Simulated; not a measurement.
# BH2O (doublet): correlated methods under varied settings at a displaced geometry (v2)

Aim: run BH2O (doublet) at one geometry under a spread of methods and options, and see what each costs and gives.

Method: the settings change from run to run; program: unnamed code, Gaussian basis.

27 further runs of the same task are left out: 15 for a known fault of the program, 4 that didn't finish, 8 set aside as unsound or not needed. Runs told in other sessions of the task aren't counted.

### Step 1. What is computed

The geometry is a PBE0/def2-TZVP stationary point (not a proven minimum) with its atoms shifted at random (size 0.100 Å).

4 atoms, charge 0, spin multiplicity 2.

Atoms are counted from 1 here; the program's logs count them from 0.

Bond lengths: B1–O2 1.335 Å, B1–H3 1.191 Å, O2–H4 1.034 Å. Angles: O2–B1–H3 120.5°, B1–O2–H4 108.9°.

Coordinates:

```
B     0.0948   -0.2395    0.7342
O    -0.0701    0.1681   -0.5260
H     0.0065    0.5339    1.6353
H     0.0896   -0.6329   -1.1607
```

### Step 2. HF (ROHF)/def2-SVP

Input file in.yaml:

```yaml
crystal:
  periodic: [false, false, false]
  atoms:
    - {symbol: B, position_ang: [0.094776, -0.239477, 0.734250]}
    - {symbol: O, position_ang: [-0.070099, 0.168057, -0.526044]}
    - {symbol: H, position_ang: [0.006522, 0.533874, 1.635311]}
    - {symbol: H, position_ang: [0.089630, -0.632906, -1.160672]}
basis:
  gaussian: {orbitals: def2-SVP, point_charges: [{charge: 1.00, position_ang: [4.025, 0.461, 0.118]}]}
magnetization: {spin_polarized: false, initial_magnetization: 1}
hamiltonian: {xc: hf}
output: {forces: true, orbitals: {seedname: orbitals}}
```

The run is started by

```sh
$ dft run in.yaml --threads 1 --pin off --events-out ev --progress --plain --max-ram 2393MiB
```

The log of the run:

```text
Functional definition: HF
  name "HF"
  cite "Fock, Z. Phys. 61, 126 (1930) doi:10.1007/BF01340294"
  parent pbe
  exchange = exact_x
  correlation = 0
375 factors; integrals over basis functions are off by at most 1.1e-3 eV
mean field evaluation 1: about -2735.5352 eV, gradient 2.7e1 eV
mean field evaluation 2: about -2735.5367 eV, gradient 2.7e1 eV
mean field evaluation 4: about -2737.4867 eV, gradient 2.7e0 eV
mean field evaluation 8: about -2737.5324 eV, gradient 1.4e-1 eV
mean field -2737.53271524 eV, -100.6024717189 hartree, gradient 1.1e-5 eV, S^2 0.750000; 0 other end points of the search recorded, 0 dependent functions left out
the calculation of the forces begins
reference -2737.53271524 eV, -100.6024717189 hartree; 8, 7 occupied and 30, 31 virtual orbitals, 375 factors
Total energy: -2737.53271524 eV, -100.6024717189 hartree
Atom 0 at     0.094776    -0.239477     0.734250 Å, force     0.017375     0.365488    -0.326562 eV/Å
Atom 1 at    -0.070099     0.168057    -0.526044 Å, force     0.990424    -3.556890    -2.054107 eV/Å
Atom 2 at     0.006522     0.533874     1.635311 Å, force    -0.068580     0.038262     0.273942 eV/Å
Atom 3 at     0.089630    -0.632906    -1.160672 Å, force    -0.901746     3.124610     2.076703 eV/Å
Dipole moment:    -0.081363    -0.259891    -0.205816 e Å
```

Run time: 0.21 s. Hardware: 1 thread of AMD EPYC 7B13, shared host.

### Step 3. CCSD(T) on ROHF/cc-pVDZ

Edit in.yaml of step 2 so:

```diff
@@ -8,5 +8,4 @@
 basis:
-  gaussian: {orbitals: def2-SVP, point_charges: [{charge: 1.00, position_ang: [4.025, 0.461, 0.118]}]}
+  gaussian: {orbitals: cc-pVDZ, point_charges: [{charge: -0.50, position_ang: [2.758, -0.490, 0.946]}]}
 magnetization: {spin_polarized: false, initial_magnetization: 1}
-hamiltonian: {xc: hf}
-output: {forces: true, orbitals: {seedname: orbitals}}
+correlation: {method: ccsd_t, electrons: outside_noble_gas}
```

Same command.

The log of the run, cut to the lines that bear on the results:

```text
Functional definition: HF
  name "HF"
  cite "Fock, Z. Phys. 61, 126 (1930) doi:10.1007/BF01340294"
  parent pbe
[...]
346 factors; integrals over basis functions are off by at most 1.1e-3 eV
[...]
mean field -2739.94827492 eV, -100.6912418996 hartree, gradient 2.3e-6 eV, S^2 0.750000; 0 other end points of the search recorded, 0 dependent functions left out
2 core orbitals not correlated: weight in the atoms' cores, before any rotation towards them, 1.000 or more for the frozen orbitals, at most 0.000 for the correlated occupied ones
reference -2739.94827492 eV, -100.6912418996 hartree; 6, 5 occupied and 30, 31 virtual orbitals, 346 factors
second order -6.97630604 eV of doubles, -0.02126525 eV of singles
cycle   1  -7.19549297 eV  change   -2.0e-1 eV  update   7.0e-2
[...]
cycle  11  -7.46682103 eV  change   -1.0e-5 eV  update   1.1e-5
perturbative correction -0.17546111 eV, -0.0064480768 hartree
Total energy: -2747.59055705 eV, -100.9720905880 hartree
```

Run time: 0.69 s. Hardware: 1 thread of AMD EPYC 7B13, shared host.

From the report: correlation -7.6423 eV; T1 0.019; largest double amplitude 0.04.

### Step 4. BCCD(T) on UHF/cc-pVDZ

Input file in.yaml:

```yaml
crystal:
  periodic: [false, false, false]
  atoms:
    - {symbol: B, position_ang: [0.094776, -0.239477, 0.734250]}
    - {symbol: O, position_ang: [-0.070099, 0.168057, -0.526044]}
    - {symbol: H, position_ang: [0.006522, 0.533874, 1.635311]}
    - {symbol: H, position_ang: [0.089630, -0.632906, -1.160672]}
basis:
  gaussian: {orbitals: cc-pVDZ, fitting: {mean_field: def2-universal-jkfit}}
magnetization: {spin_polarized: true, initial_magnetization: 1}
correlation: {method: bccd_t, electrons: valence}
```

Launched as before.

The log of the run, cut to the lines that bear on the results:

```text
Functional definition: HF
  name "HF"
  cite "Fock, Z. Phys. 61, 126 (1930) doi:10.1007/BF01340294"
  parent pbe
[...]
188 factors; integrals over basis functions are off by at most 2.6e-1 eV
[...]
mean field -2739.83350500 eV, -100.6870241828 hartree, gradient 1.3e-6 eV, S^2 0.753468; 1 other end points of the search recorded, 0 dependent functions left out
determinant -2739.83350500 eV, -100.6870241828 hartree, with singles and doubles -2747.31103765 eV, -100.9618184395 hartree
determinant -2736.84066833 eV, -100.5770394639 hartree, with singles and doubles -2744.44120483 eV, -100.8563540284 hartree
2 core orbitals not correlated: weight in the atoms' cores, before any rotation towards them, 1.000 or more for the frozen orbitals, at most 0.000 for the correlated occupied ones
reference -2739.83350500 eV, -100.6870241828 hartree; 6, 5 occupied and 30, 31 virtual orbitals, 188 factors
second order -7.01362077 eV of doubles, -0.00000000 eV of singles
cycle   1  -7.45603305 eV  change    2.1e-2 eV  update   1.0e-2
[...]
cycle   8  -7.45716009 eV  change   -5.3e-7 eV  update   1.3e-5
perturbative correction -0.20347465 eV, -0.0074775553 hartree
Total energy: -2747.49413973 eV, -100.9685473166 hartree
```

Run time: 0.84 s. Hardware: 1 thread of AMD EPYC 7B13, shared host.

From the report: ⟨S²⟩ of the determinant 0.753 (pure doublet: 0.75); correlation -7.6606 eV; largest double amplitude 0.04.

### Step 5. MRCISD+Q(3,2)/STO-3G

Input file in.yaml:

```yaml
crystal:
  periodic: [false, false, false]
  atoms:
    - {symbol: B, position_ang: [0.094776, -0.239477, 0.734250]}
    - {symbol: O, position_ang: [-0.070099, 0.168057, -0.526044]}
    - {symbol: H, position_ang: [0.006522, 0.533874, 1.635311]}
    - {symbol: H, position_ang: [0.089630, -0.632906, -1.160672]}
basis:
  gaussian: {orbitals: STO-3G}
magnetization: {spin_polarized: false, initial_magnetization: 1}
correlation: {method: fic_mrcisd_q, electrons: valence, active_space: {window: {electrons: 3, orbitals: 2}}}
```

Launched as before.

The log of the run, cut to the lines that bear on the results:

```text
Functional definition: HF
  name "HF"
  cite "Fock, Z. Phys. 61, 126 (1930) doi:10.1007/BF01340294"
  parent pbe
[...]
162 factors; integrals over basis functions are off by at most 6.1e-5 eV
[...]
mean field -2702.72005140 eV, -99.3231299195 hartree, gradient 1.7e-6 eV, S^2 0.750000; 0 other end points of the search recorded, 0 dependent functions left out
reference -2702.72005140 eV, -99.3231299195 hartree; 8, 7 occupied and 4, 5 virtual orbitals, 162 factors
state -2702.72005140 eV, -99.3231299195 hartree
contracted CI cycle   1: correlation 0.00000000 eV, 0.0000000000 hartree, residual 1.16e1 eV
contracted CI cycle   2: correlation -2.30017252 eV, -0.0845297809 hartree, residual 2.89e0 eV
contracted CI cycle   3: correlation -2.52278539 eV, -0.0927106531 hartree, residual 1.08e0 eV
contracted CI cycle   4: correlation -2.55246114 eV, -0.0938012166 hartree, residual 3.95e-1 eV
contracted CI cycle   5: correlation -2.55607305 eV, -0.0939339518 hartree, residual 1.31e-1 eV
contracted CI cycle   6: correlation -2.55653339 eV, -0.0939508692 hartree, residual 3.77e-2 eV
contracted CI cycle   7: correlation -2.55656612 eV, -0.0939520721 hartree, residual 1.27e-2 eV
contracted CI cycle   8: correlation -2.55657042 eV, -0.0939522302 hartree, residual 4.21e-3 eV
contracted CI cycle   9: correlation -2.55657090 eV, -0.0939522475 hartree, residual 1.34e-3 eV
state -2702.72005140 eV, -99.3231299195 hartree; corrected -2705.43976168 eV, -99.4230774290 hartree
WARN: 1 active orbitals are nearly empty or full. The corrections depend on them more than the energy does, and are more stable in an active space without them
Total energy: -2705.43976168 eV, -99.4230774290 hartree
```

It took 0.18 s on 1 thread of AMD EPYC 7B13, shared host.

From the report: 2 determinants; active occupations 2.00, 1.00. The report marks this result as in doubt.

### Step 6. NEVPT2(11,7)/cc-pVDZ

Edit in.yaml of step 5 so:

```diff
@@ -8,4 +8,4 @@
 basis:
-  gaussian: {orbitals: STO-3G}
+  gaussian: {orbitals: cc-pVDZ, point_charges: [{charge: 0.50, position_ang: [4.087, 0.661, 0.157]}]}
 magnetization: {spin_polarized: false, initial_magnetization: 1}
-correlation: {method: fic_mrcisd_q, electrons: valence, active_space: {window: {electrons: 3, orbitals: 2}}}
+correlation: {method: sc_nevpt2, electrons: outside_noble_gas, active_space: {window: {electrons: 11, orbitals: 7}}}
```

Launched as before.

The log of the run:

```text
Functional definition: HF
  name "HF"
  cite "Fock, Z. Phys. 61, 126 (1930) doi:10.1007/BF01340294"
  parent pbe
  exchange = exact_x
  correlation = 0
346 factors; integrals over basis functions are off by at most 1.1e-3 eV
mean field evaluation 1: about -2737.7841 eV, gradient 2.7e1 eV
mean field evaluation 2: about -2737.7853 eV, gradient 2.7e1 eV
mean field evaluation 4: about -2739.7497 eV, gradient 2.6e0 eV
mean field evaluation 8: about -2739.7990 eV, gradient 1.3e-1 eV
mean field -2739.79920612 eV, -100.6857637222 hartree, gradient 2.3e-6 eV, S^2 0.750000; 0 other end points of the search recorded, 0 dependent functions left out
reference -2739.79920612 eV, -100.6857637222 hartree; 8, 7 occupied and 30, 31 virtual orbitals, 346 factors
state -2740.48625677 eV, -100.7110123680 hartree
state -2740.48625677 eV, -100.7110123680 hartree; corrected -2746.13268177 eV, -100.9185146596 hartree
Total energy: -2746.13268177 eV, -100.9185146596 hartree
```

It took 0.51 s on 1 thread of AMD EPYC 7B13, shared host.

From the report: 147 determinants; active occupations 2.00, 2.00, 2.00, 2.00, 1.97, 1.00, 0.03.

### Step 7. MRCISD+Q(11,6)/6-31G

Input file in.yaml:

```yaml
crystal:
  periodic: [false, false, false]
  atoms:
    - {symbol: B, position_ang: [0.094776, -0.239477, 0.734250]}
    - {symbol: O, position_ang: [-0.070099, 0.168057, -0.526044]}
    - {symbol: H, position_ang: [0.006522, 0.533874, 1.635311]}
    - {symbol: H, position_ang: [0.089630, -0.632906, -1.160672]}
basis:
  gaussian: {orbitals: 6-31G}
magnetization: {spin_polarized: false, initial_magnetization: 1}
correlation: {method: fic_mrcisd_q, electrons: valence, active_space: {window: {electrons: 11, orbitals: 6}}}
```

Launched as before.

The log of the run, cut to the lines that bear on the results:

```text
Functional definition: HF
  name "HF"
  cite "Fock, Z. Phys. 61, 126 (1930) doi:10.1007/BF01340294"
  parent pbe
[...]
265 factors; integrals over basis functions are off by at most 2.6e-4 eV
[...]
mean field -2738.24624593 eV, -100.6286934878 hartree, gradient 2.9e-6 eV, S^2 0.750000; 0 other end points of the search recorded, 0 dependent functions left out
reference -2738.24624593 eV, -100.6286934878 hartree; 8, 7 occupied and 14, 15 virtual orbitals, 265 factors
state -2738.24624593 eV, -100.6286934878 hartree
contracted CI cycle   1: correlation 0.00000000 eV, 0.0000000000 hartree, residual 2.00e1 eV
contracted CI cycle   2: correlation -4.35191710 eV, -0.1599300034 hartree, residual 3.70e0 eV
contracted CI cycle   3: correlation -4.59075087 eV, -0.1687069829 hartree, residual 1.10e0 eV
contracted CI cycle   4: correlation -4.61007848 eV, -0.1694172592 hartree, residual 3.21e-1 eV
contracted CI cycle   5: correlation -4.61195834 eV, -0.1694863428 hartree, residual 9.27e-2 eV
contracted CI cycle   6: correlation -4.61211570 eV, -0.1694921259 hartree, residual 3.02e-2 eV
contracted CI cycle   7: correlation -4.61213288 eV, -0.1694927570 hartree, residual 7.78e-3 eV
contracted CI cycle   8: correlation -4.61213403 eV, -0.1694927994 hartree, residual 2.36e-3 eV
contracted CI cycle   9: correlation -4.61213414 eV, -0.1694928035 hartree, residual 7.18e-4 eV
state -2738.24624593 eV, -100.6286934878 hartree; corrected -2743.17343630 eV, -100.8097643942 hartree
Total energy: -2743.17343630 eV, -100.8097643942 hartree
```

Wall time 0.36 s (1 thread of AMD EPYC 7B13, shared host).

From the report: 6 determinants; active occupations 2.00, 2.00, 2.00, 2.00, 2.00, 1.00.

### Step 8. All runs side by side

Where basis and cores are those of an earlier UCCSDT(Q)/cc-pVDZ run (-2747.5279 eV), and the records show the same count of frozen orbitals and kind of state, the miss against it is given; a blank cell means that this couldn't be shown. † marks a result that the program doubts.

```csv
level,correlated,functions,energy (eV),from UCCSDT(Q) (meV),time
HF (ROHF)/def2-SVP (beside a point charge),,38,-2737.5327,,0.21 s
CCSD(T) on ROHF/cc-pVDZ (beside a point charge),outside noble gas,38,-2747.5906,,0.69 s
BCCD(T) on UHF/cc-pVDZ,valence,38,-2747.4941,33.7,0.84 s
"MRCISD+Q(3,2)/STO-3G †",valence,12,-2705.4398,,0.18 s
"NEVPT2(11,7)/cc-pVDZ (beside a point charge)",outside noble gas,38,-2746.1327,,0.51 s
"MRCISD+Q(11,6)/6-31G",valence,22,-2743.1734,,0.36 s
```

### Step 9. Summary of results

| quantity | value |
| --- | --- |
| runs | 6 |
| quickest | MRCISD+Q(3,2)/STO-3G †, 0.18 s |
| slowest | BCCD(T) on UHF/cc-pVDZ, 0.84 s |

What this shows: Total energies in different bases, with other cores or another treatment of relativity can't be set against each other. BCCD(T) on UHF/cc-pVDZ took 5 times as long as MRCISD+Q(3,2)/STO-3G †; the jobs differ in more than the method.
